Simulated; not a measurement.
# SiH4 (singlet): one geometry, many settings at distance Si1–H5 = 1.805 Å

Aim: run SiH4 (singlet) at one geometry under a spread of methods and options, and see what each costs and gives.

The runs use an electronic-structure code, Gaussian basis; the settings change from run to run.

22 further runs of the same task are left out: 18 that didn't finish, 4 set aside as unsound or not needed.

### 1 The geometry

The geometry derives from a PBE0/def2-TZVP stationary point (not a proven minimum). One bond is set to the value named and the two fragments are kept rigid.

5 atoms, charge 0, spin multiplicity 1.

Atoms are counted from 1 here; the program's logs count them from 0.

Bond lengths: Si1–H2 1.485 Å, Si1–H3 1.485 Å, Si1–H4 1.485 Å. Angles: H2–Si1–H3 109.5°, H2–Si1–H4 109.5°, H3–Si1–H4 109.5°.

As a file:

```mol
H4Si
  3D, bonds by distance, orders not assigned

  5  3  0  0  0  0  0  0  0  0999 V2000
   -0.0058    0.0058    0.0058 Si  0  0
    0.8500    0.8646    0.8626 H   0  0
   -0.8654   -0.8486    0.8632 H   0  0
   -0.8605    0.8614   -0.8554 H   0  0
    1.0379   -1.0396   -1.0315 H   0  0
  1  2  8  0
  1  3  8  0
  1  4  8  0
M  END
```

### 2 HF/STO-3G

Contents of in.yaml:

```yaml
crystal:
  periodic: [false, false, false]
  atoms:
    - {symbol: Si, position_ang: [-0.005814, 0.005823, 0.005778]}
    - {symbol: H, position_ang: [0.850036, 0.864568, 0.862608]}
    - {symbol: H, position_ang: [-0.865366, -0.848599, 0.863223]}
    - {symbol: H, position_ang: [-0.860543, 0.861358, -0.855372]}
    - {symbol: H, position_ang: [1.037870, -1.039593, -1.031456]}
basis:
  gaussian: {orbitals: STO-3G}
magnetization: {spin_polarized: false}
hamiltonian: {xc: hf}
scf: {lower_state_search: full}
output: {orbitals: {seedname: orbitals}}
```

Run with:

```
> dft run in.yaml --threads 1 --pin off --events-out ev --progress --plain --max-ram 2393MiB
```

The log of the run:

```text
Functional definition: HF
  name "HF"
  cite "Fock, Z. Phys. 61, 126 (1930) doi:10.1007/BF01340294"
  parent pbe
  exchange = exact_x
  correlation = 0
141 factors; integrals over basis functions are off by at most 3.2e-5 eV
mean field evaluation 1: about -7832.6751 eV, gradient 8.1e0 eV
mean field evaluation 2: about -7832.6792 eV, gradient 8.1e0 eV
mean field evaluation 4: about -7833.0154 eV, gradient 3.6e-1 eV
mean field evaluation 8: about -7833.0160 eV, gradient 1.3e-5 eV
mean field -7833.01596200 eV, -287.8580271947 hartree, gradient 1.3e-5 eV, S^2 0.000000; 0 other end points of the search recorded, 0 dependent functions left out
reference -7833.01596200 eV, -287.8580271947 hartree; 9, 9 occupied and 4, 4 virtual orbitals, 141 factors
Total energy: -7833.01596200 eV, -287.8580271947 hartree
```

Wall time 0.06 s (1 thread of Arm Neoverse V1, shared host).

### 3 CISD/cc-pVDZ

Edit in.yaml of step 2 so:

```diff
@@ -9,6 +9,4 @@
 basis:
-  gaussian: {orbitals: STO-3G}
-magnetization: {spin_polarized: false}
-hamiltonian: {xc: hf}
-scf: {lower_state_search: full}
-output: {orbitals: {seedname: orbitals}}
+  gaussian: {orbitals: cc-pVDZ}
+correlation: {active_space: {ras: {orbitals: [4, 0, 29], electrons: 8, max_holes: 2, max_particles: 2}, fixed_orbitals: true}}
+output: {forces: true}
```

Same command.

The log of the run:

```text
Functional definition: HF
  name "HF"
  cite "Fock, Z. Phys. 61, 126 (1930) doi:10.1007/BF01340294"
  parent pbe
  exchange = exact_x
  correlation = 0
355 factors; integrals over basis functions are off by at most 1.1e-3 eV
mean field evaluation 1: about -7923.9431 eV, gradient 9.3e0 eV
mean field evaluation 2: about -7923.9440 eV, gradient 9.3e0 eV
mean field evaluation 4: about -7924.4753 eV, gradient 3.2e-1 eV
mean field evaluation 8: about -7924.4756 eV, gradient 2.9e-5 eV
mean field -7924.47562980 eV, -291.2191079927 hartree, gradient 7.7e-7 eV, S^2 0.000000; 0 other end points of the search recorded, 0 dependent functions left out
reference -7924.47562980 eV, -291.2191079927 hartree; 9, 9 occupied and 29, 29 virtual orbitals, 355 factors
state -7928.32890493 eV, -291.3607132419 hartree
the calculation of the forces begins
Total energy: -7928.32890493 eV, -291.3607132419 hartree
Atom 0 at    -0.005814     0.005823     0.005778 Å, force     1.647275    -1.650011    -1.637113 eV/Å
Atom 1 at     0.850036     0.864568     0.862608 Å, force     0.085774    -0.029776    -0.029384 eV/Å
Atom 2 at    -0.865366    -0.848599     0.863223 Å, force     0.029654    -0.085823    -0.029364 eV/Å
Atom 3 at    -0.860543     0.861358    -0.855372 Å, force     0.029817    -0.029887    -0.085583 eV/Å
Atom 4 at     1.037870    -1.039593    -1.031456 Å, force    -1.792520     1.795497     1.781444 eV/Å
Dipole moment:    -0.056006     0.056099     0.055661 e Å
```

It took 0.82 s on 1 thread of Arm Neoverse V1, shared host.

From the report: 9,461 determinants.

### 4 CISD/6-31G

Edit in.yaml of step 3 so:

```diff
@@ -9,4 +9,3 @@
 basis:
-  gaussian: {orbitals: cc-pVDZ}
-correlation: {active_space: {ras: {orbitals: [4, 0, 29], electrons: 8, max_holes: 2, max_particles: 2}, fixed_orbitals: true}}
-output: {forces: true}
+  gaussian: {orbitals: 6-31G, fitting: {mean_field: def2-universal-jkfit}}
+correlation: {active_space: {ras: {orbitals: [9, 0, 12], electrons: 18, max_holes: 2, max_particles: 2}, fixed_orbitals: true}}
```

Launched as before.

The log of the run:

```text
Functional definition: HF
  name "HF"
  cite "Fock, Z. Phys. 61, 126 (1930) doi:10.1007/BF01340294"
  parent pbe
  exchange = exact_x
  correlation = 0
200 factors; integrals over basis functions are off by at most 1.2e-1 eV
mean field evaluation 1: about -7922.3495 eV, gradient 7.1e0 eV
mean field evaluation 2: about -7922.6255 eV, gradient 1.7e0 eV
mean field evaluation 4: about -7922.6446 eV, gradient 2.0e-1 eV
mean field evaluation 8: about -7922.6449 eV, gradient 1.0e-6 eV
mean field -7922.64486855 eV, -291.1518287578 hartree, gradient 1.0e-6 eV, S^2 0.000000; 0 other end points of the search recorded, 0 dependent functions left out
reference -7922.64486855 eV, -291.1518287578 hartree; 9, 9 occupied and 12, 12 virtual orbitals, 200 factors
state -7925.09039546 eV, -291.2417002141 hartree
Total energy: -7925.09039546 eV, -291.2417002141 hartree
```

Run time: 0.48 s. Hardware: 1 thread of Arm Neoverse V1, shared host.

From the report: 8,893 determinants.

### 5 CISD/6-31++G**

Edit in.yaml of step 4 so:

```diff
@@ -9,3 +9,6 @@
 basis:
-  gaussian: {orbitals: 6-31G, fitting: {mean_field: def2-universal-jkfit}}
-correlation: {active_space: {ras: {orbitals: [9, 0, 12], electrons: 18, max_holes: 2, max_particles: 2}, fixed_orbitals: true}}
+  gaussian: {orbitals: "6-31++G**"}
+correlation: {active_space: {ras: {orbitals: [4, 0, 38], electrons: 8, max_holes: 2, max_particles: 2}, fixed_orbitals: true}}
+accuracy: high
+scf: {lower_state_search: off}
+output: {forces: true}
```

Same command.

The log of the run:

```text
Functional definition: HF
  name "HF"
  cite "Fock, Z. Phys. 61, 126 (1930) doi:10.1007/BF01340294"
  parent pbe
  exchange = exact_x
  correlation = 0
these checks for a lower state are left out or cut short: starts, cluster_reference, orbital_swaps, neighbouring_geometries, increment
947 factors; integrals over basis functions are off by at most 3.6e-9 eV
mean field evaluation 1: about -7923.5152 eV, gradient 9.4e0 eV
mean field evaluation 2: about -7923.5222 eV, gradient 9.4e0 eV
mean field evaluation 4: about -7924.1178 eV, gradient 2.7e-1 eV
mean field evaluation 8: about -7924.1180 eV, gradient 3.1e-4 eV
mean field -7924.11803927 eV, -291.2059667832 hartree, gradient 6.6e-9 eV, S^2 0.000000; 0 other end points of the search recorded, 0 dependent functions left out
reference -7924.11803927 eV, -291.2059667832 hartree; 9, 9 occupied and 38, 38 virtual orbitals, 947 factors
state -7927.68024214 eV, -291.3368753238 hartree
the calculation of the forces begins
Total energy: -7927.68024214 eV, -291.3368753238 hartree
Atom 0 at    -0.005814     0.005823     0.005778 Å, force     1.566017    -1.568618    -1.556357 eV/Å
Atom 1 at     0.850036     0.864568     0.862608 Å, force    -0.076523    -0.187430    -0.186701 eV/Å
Atom 2 at    -0.865366    -0.848599     0.863223 Å, force     0.187462     0.076211    -0.186795 eV/Å
Atom 3 at    -0.860543     0.861358    -0.855372 Å, force     0.186726    -0.186941     0.077686 eV/Å
Atom 4 at     1.037870    -1.039593    -1.031456 Å, force    -1.863682     1.866777     1.852167 eV/Å
Dipole moment:    -0.063307     0.063412     0.062916 e Å
Checks for a lower state left out: starts, cluster_reference, orbital_swaps, neighbouring_geometries, increment
```

Wall time 2.2 s (1 thread of Arm Neoverse V1, shared host).

From the report: 16,343 determinants.

### 6 CASSCF(8,6)/6-31G

Edit in.yaml of step 5 so:

```diff
@@ -9,6 +9,4 @@
 basis:
-  gaussian: {orbitals: "6-31++G**"}
-correlation: {active_space: {ras: {orbitals: [4, 0, 38], electrons: 8, max_holes: 2, max_particles: 2}, fixed_orbitals: true}}
-accuracy: high
-scf: {lower_state_search: off}
+  gaussian: {orbitals: 6-31G}
+correlation: {active_space: {window: {electrons: 8, orbitals: 6}, states: [{multiplicity: 1, weights: [1, 1]}], root: 1}}
 output: {forces: true}
```

Same command.

The log of the run:

```text
Functional definition: HF
  name "HF"
  cite "Fock, Z. Phys. 61, 126 (1930) doi:10.1007/BF01340294"
  parent pbe
  exchange = exact_x
  correlation = 0
462 factors; integrals over basis functions are off by at most 3.1e-8 eV
mean field evaluation 1: about -7922.3466 eV, gradient 7.1e0 eV
mean field evaluation 2: about -7922.3484 eV, gradient 7.1e0 eV
mean field evaluation 4: about -7922.6441 eV, gradient 2.0e-1 eV
mean field evaluation 8: about -7922.6445 eV, gradient 3.4e-4 eV
mean field -7922.64449692 eV, -291.1518151004 hartree, gradient 1.5e-6 eV, S^2 0.000000; 0 other end points of the search recorded, 0 dependent functions left out
reference -7922.64449692 eV, -291.1518151004 hartree; 9, 9 occupied and 12, 12 virtual orbitals, 462 factors
state -7923.40526807 eV, -291.1797729244 hartree
state -7913.60925342 eV, -290.8197760261 hartree
the orbitals are reached from those of the next higher spin: the first search ends at -7918.38462967 eV, -290.9952678666 hartree
the calculation of the forces begins
Total energy: -7913.60925342 eV, -290.8197760261 hartree
Atom 0 at    -0.005814     0.005823     0.005778 Å, force     2.514048    -2.516133     3.327000 eV/Å
Atom 1 at     0.850036     0.864568     0.862608 Å, force    -0.057487     1.162354    -0.325577 eV/Å
Atom 2 at    -0.865366    -0.848599     0.863223 Å, force    -1.162395     0.058885    -0.325181 eV/Å
Atom 3 at    -0.860543     0.861358    -0.855372 Å, force    -2.420849     2.423503    -1.402446 eV/Å
Atom 4 at     1.037870    -1.039593    -1.031456 Å, force     1.126683    -1.128609    -1.273797 eV/Å
Dipole moment:    -0.339492     0.339931    -0.010455 e Å
```

Run time: 2.2 s. Hardware: 1 thread of Arm Neoverse V1, shared host.

From the report: 225 determinants; active occupations (of the averaged states) 2.00, 1.99, 1.95, 1.48, 0.54, 0.04.

### 7 CCSDT on UHF/6-31G

Edit in.yaml of step 6 so:

```diff
@@ -10,3 +10,4 @@
   gaussian: {orbitals: 6-31G}
-correlation: {active_space: {window: {electrons: 8, orbitals: 6}, states: [{multiplicity: 1, weights: [1, 1]}], root: 1}}
-output: {forces: true}
+magnetization: {spin_polarized: true, initial_magnetization: 0}
+correlation: {method: ccsdt, electrons: outside_noble_gas}
+scf: {lower_state_search: light}
```

Same command.

The log of the run:

```text
Functional definition: HF
  name "HF"
  cite "Fock, Z. Phys. 61, 126 (1930) doi:10.1007/BF01340294"
  parent pbe
  exchange = exact_x
  correlation = 0
462 factors; integrals over basis functions are off by at most 3.1e-8 eV
mean field evaluation 1: about -7922.3466 eV, gradient 5.0e0 eV
mean field evaluation 2: about -7922.3484 eV, gradient 5.0e0 eV
mean field evaluation 4: about -7922.6442 eV, gradient 1.4e-1 eV
mean field evaluation 8: about -7922.6445 eV, gradient 7.2e-6 eV
mean field -7922.64449692 eV, -291.1518151004 hartree, gradient 7.2e-6 eV, S^2 0.000000; 0 other end points of the search recorded, 0 dependent functions left out
5 core orbitals not correlated: weight in the atoms' cores, before any rotation towards them, 1.000 or more for the frozen orbitals, at most 0.000 for the correlated occupied ones
reference -7922.64449692 eV, -291.1518151004 hartree; 4, 4 occupied and 12, 12 virtual orbitals, 462 factors
second order -1.75677826 eV of doubles, -0.00000000 eV of singles
cycle   1  -2.21936920 eV  change   -4.6e-1 eV  update   6.0e-2
cycle   2  -2.49429761 eV  change   -2.7e-1 eV  update   2.7e-2
cycle   3  -2.50486868 eV  change   -1.1e-2 eV  update   4.9e-3
cycle   4  -2.50608779 eV  change   -1.2e-3 eV  update   1.3e-3
cycle   5  -2.50577982 eV  change    3.1e-4 eV  update   3.9e-4
cycle   6  -2.50567231 eV  change    1.1e-4 eV  update   9.9e-5
cycle   7  -2.50573769 eV  change   -6.5e-5 eV  update   3.1e-5
cycle   8  -2.50574325 eV  change   -5.6e-6 eV  update   8.2e-6
cycle   9  -2.50574002 eV  change    3.2e-6 eV  update   2.0e-6
cycle  10  -2.50574098 eV  change   -9.6e-7 eV  update   5.5e-7
Total energy: -7925.15023790 eV, -291.2438993831 hartree
```

It took 0.94 s on 1 thread of Arm Neoverse V1, shared host.

From the report: ⟨S²⟩ of the determinant 0.000 (pure singlet: 0.00); correlation -2.5057 eV; T1 0.009; largest double amplitude 0.11.

### 8 CASSCF(2,8)/6-31G

Edit in.yaml of step 7 so:

```diff
@@ -10,4 +10,3 @@
   gaussian: {orbitals: 6-31G}
-magnetization: {spin_polarized: true, initial_magnetization: 0}
-correlation: {method: ccsdt, electrons: outside_noble_gas}
-scf: {lower_state_search: light}
+correlation: {active_space: {window: {electrons: 2, orbitals: 8}, states: [{multiplicity: 1, weights: [1, 1, 0.5]}, {multiplicity: 3, weights: [1]}]}}
+scf: {lower_state_search: full}
```

Same command.

The log of the run:

```text
Functional definition: HF
  name "HF"
  cite "Fock, Z. Phys. 61, 126 (1930) doi:10.1007/BF01340294"
  parent pbe
  exchange = exact_x
  correlation = 0
462 factors; integrals over basis functions are off by at most 3.1e-8 eV
mean field evaluation 1: about -7922.3466 eV, gradient 7.1e0 eV
mean field evaluation 2: about -7922.3484 eV, gradient 7.1e0 eV
mean field evaluation 4: about -7922.6441 eV, gradient 2.0e-1 eV
mean field evaluation 8: about -7922.6445 eV, gradient 3.4e-4 eV
mean field -7922.64449692 eV, -291.1518151004 hartree, gradient 1.5e-6 eV, S^2 0.000000; 0 other end points of the search recorded, 0 dependent functions left out
reference -7922.64449692 eV, -291.1518151004 hartree; 9, 9 occupied and 12, 12 virtual orbitals, 462 factors
state -7923.18417694 eV, -291.1716479753 hartree
state -7913.17920495 eV, -290.8039720362 hartree
state -7913.15992605 eV, -290.8032635499 hartree
state -7916.87551482 eV, -290.9398089185 hartree
Total energy: -7917.09110278 eV, -290.9477316300 hartree
```

Wall time 1.8 s (1 thread of Arm Neoverse V1, shared host).

From the report: 64 determinants; active occupations (of the averaged states) 1.25, 0.31, 0.29, 0.14, 0.00, 0.00, 0.00, 0.00.

### 9 MP2 on UHF/6-31G

Edit in.yaml of step 8 so:

```diff
@@ -10,3 +10,6 @@
   gaussian: {orbitals: 6-31G}
-correlation: {active_space: {window: {electrons: 2, orbitals: 8}, states: [{multiplicity: 1, weights: [1, 1, 0.5]}, {multiplicity: 3, weights: [1]}]}}
-scf: {lower_state_search: full}
+magnetization: {spin_polarized: true, initial_magnetization: 0}
+correlation: {method: mp2, electrons: outside_noble_gas}
+accuracy: high
+scf: {lower_state_search: off}
+output: {forces: true}
```

The command is unchanged.

The log of the run:

```text
Functional definition: HF
  name "HF"
  cite "Fock, Z. Phys. 61, 126 (1930) doi:10.1007/BF01340294"
  parent pbe
  exchange = exact_x
  correlation = 0
these checks for a lower state are left out or cut short: starts, cluster_reference, orbital_swaps, neighbouring_geometries, increment
480 factors; integrals over basis functions are off by at most 2.6e-9 eV
mean field evaluation 1: about -7922.3465 eV, gradient 5.0e0 eV
mean field evaluation 2: about -7922.3484 eV, gradient 5.0e0 eV
mean field evaluation 4: about -7922.6442 eV, gradient 1.4e-1 eV
mean field evaluation 8: about -7922.6445 eV, gradient 7.3e-6 eV
mean field -7922.64449693 eV, -291.1518151008 hartree, gradient 3.0e-8 eV, S^2 0.000000; 0 other end points of the search recorded, 0 dependent functions left out
5 core orbitals not correlated: weight in the atoms' cores, before any rotation towards them, 1.000 or more for the frozen orbitals, at most 0.000 for the correlated occupied ones
reference -7922.64449693 eV, -291.1518151008 hartree; 4, 4 occupied and 12, 12 virtual orbitals, 480 factors
second order -1.75677819 eV of doubles, -0.00000000 eV of singles
the calculation of the forces begins
Total energy: -7924.40127512 eV, -291.2163755085 hartree
Atom 0 at    -0.005814     0.005823     0.005778 Å, force     1.649785    -1.652525    -1.639607 eV/Å
Atom 1 at     0.850036     0.864568     0.862608 Å, force     0.280458     0.152271     0.152294 eV/Å
Atom 2 at    -0.865366    -0.848599     0.863223 Å, force    -0.152581    -0.280204     0.152449 eV/Å
Atom 3 at    -0.860543     0.861358    -0.855372 Å, force    -0.151358     0.151454    -0.281390 eV/Å
Atom 4 at     1.037870    -1.039593    -1.031456 Å, force    -1.626304     1.629004     1.616255 eV/Å
Dipole moment:    -0.064479     0.064586     0.064081 e Å
Checks for a lower state left out: starts, cluster_reference, orbital_swaps, neighbouring_geometries, increment
```

It took 0.4 s on 1 thread of Arm Neoverse V1, shared host.

From the report: ⟨S²⟩ of the determinant 0.000 (pure singlet: 0.00).

### 10 CCSD(T) on UHF/aug-cc-pVDZ

Edit in.yaml of step 9 so:

```diff
@@ -9,6 +9,5 @@
 basis:
-  gaussian: {orbitals: 6-31G}
+  gaussian: {orbitals: aug-cc-pVDZ}
 magnetization: {spin_polarized: true, initial_magnetization: 0}
-correlation: {method: mp2, electrons: outside_noble_gas}
-accuracy: high
+correlation: {method: ccsd_t, electrons: outside_noble_gas}
 scf: {lower_state_search: off}
```

Same command.

The log of the run:

```text
Functional definition: HF
  name "HF"
  cite "Fock, Z. Phys. 61, 126 (1930) doi:10.1007/BF01340294"
  parent pbe
  exchange = exact_x
  correlation = 0
these checks for a lower state are left out or cut short: starts, cluster_reference, orbital_swaps, neighbouring_geometries, increment
612 factors; integrals over basis functions are off by at most 7.7e-4 eV
mean field evaluation 1: about -7923.8932 eV, gradient 6.6e0 eV
mean field evaluation 2: about -7923.8926 eV, gradient 6.6e0 eV
mean field evaluation 4: about -7924.4916 eV, gradient 1.9e-1 eV
mean field evaluation 8: about -7924.4921 eV, gradient 5.4e-4 eV
mean field -7924.49209093 eV, -291.2197129279 hartree, gradient 2.7e-6 eV, S^2 0.000000; 0 other end points of the search recorded, 0 dependent functions left out
5 core orbitals not correlated: weight in the atoms' cores, before any rotation towards them, 1.000 or more for the frozen orbitals, at most 0.000 for the correlated occupied ones
reference -7924.49209093 eV, -291.2197129279 hartree; 4, 4 occupied and 54, 54 virtual orbitals, 612 factors
second order -3.34104444 eV of doubles, -0.00000000 eV of singles
cycle   1  -3.99271285 eV  change   -6.5e-1 eV  update   6.0e-2
cycle   2  -4.23740828 eV  change   -2.4e-1 eV  update   2.2e-2
cycle   3  -4.24551904 eV  change   -8.1e-3 eV  update   5.1e-3
cycle   4  -4.24490020 eV  change    6.2e-4 eV  update   1.6e-3
cycle   5  -4.24443883 eV  change    4.6e-4 eV  update   5.0e-4
cycle   6  -4.24432522 eV  change    1.1e-4 eV  update   1.1e-4
cycle   7  -4.24433647 eV  change   -1.1e-5 eV  update   3.0e-5
cycle   8  -4.24434441 eV  change   -7.9e-6 eV  update   7.7e-6
cycle   9  -4.24434248 eV  change    1.9e-6 eV  update   2.2e-6
cycle  10  -4.24434207 eV  change    4.2e-7 eV  update   7.4e-7
perturbative correction -0.08757856 eV, -0.0032184529 hartree
the calculation of the forces begins
Total energy: -7928.82401156 eV, -291.3789080749 hartree
Atom 0 at    -0.005814     0.005823     0.005778 Å, force     1.589189    -1.591828    -1.579385 eV/Å
Atom 1 at     0.850036     0.864568     0.862608 Å, force     0.143536     0.029428     0.029685 eV/Å
Atom 2 at    -0.865366    -0.848599     0.863223 Å, force    -0.029605    -0.143487     0.029747 eV/Å
Atom 3 at    -0.860543     0.861358    -0.855372 Å, force    -0.029112     0.029098    -0.143711 eV/Å
Atom 4 at     1.037870    -1.039593    -1.031456 Å, force    -1.674008     1.676788     1.663665 eV/Å
Dipole moment:    -0.055626     0.055718     0.055283 e Å
Checks for a lower state left out: starts, cluster_reference, orbital_swaps, neighbouring_geometries, increment
```

It took 6.5 s on 1 thread of Arm Neoverse V1, shared host; peak memory 0.29 GiB.

From the report: ⟨S²⟩ of the determinant 0.000 (pure singlet: 0.00); correlation -4.3319 eV; T1 0.012; largest double amplitude 0.04.

### 11 The runs in one table

Where basis and cores are those of an earlier FCI/6-31G run (-7925.1515 eV), and the state is the same kind, the miss against it is given.

| level | correlated | functions | energy (eV) | from FCI (meV) | time |
| --- | --- | --- | --- | --- | --- |
| HF/STO-3G |  | 13 | -7833.0160 |  | 0.06 s |
| CISD/cc-pVDZ | outside noble gas | 38 | -7928.3289 |  | 0.82 s |
| CISD/6-31G | all | 21 | -7925.0904 |  | 0.48 s |
| CISD/6-31++G** | outside noble gas | 47 | -7927.6802 |  | 2.2 s |
| CASSCF(8,6)/6-31G (excited root 1 of an average) |  | 21 | -7913.6093 |  | 2.2 s |
| CCSDT on UHF/6-31G | outside noble gas | 21 | -7925.1502 | 1.2 | 0.94 s |
| CASSCF(2,8)/6-31G (mean of several states) |  | 21 | -7917.0911 |  | 1.8 s |
| MP2 on UHF/6-31G | outside noble gas | 21 | -7924.4013 | 750.2 | 0.4 s |
| CCSD(T) on UHF/aug-cc-pVDZ | outside noble gas | 63 | -7928.8240 |  | 6.5 s |

### 12 What came out

| quantity | value |
| --- | --- |
| runs | 9 |
| quickest | HF/STO-3G, 0.06 s |
| slowest | CCSD(T) on UHF/aug-cc-pVDZ, 6.5 s |

In words: Total energies in different bases, with other cores or another treatment of relativity can't be set against each other. CCSD(T) on UHF/aug-cc-pVDZ took 108 times as long as HF/STO-3G; the jobs differ in more than the method. Among the correlated runs with a miss given, it spans +1 to +750 meV.
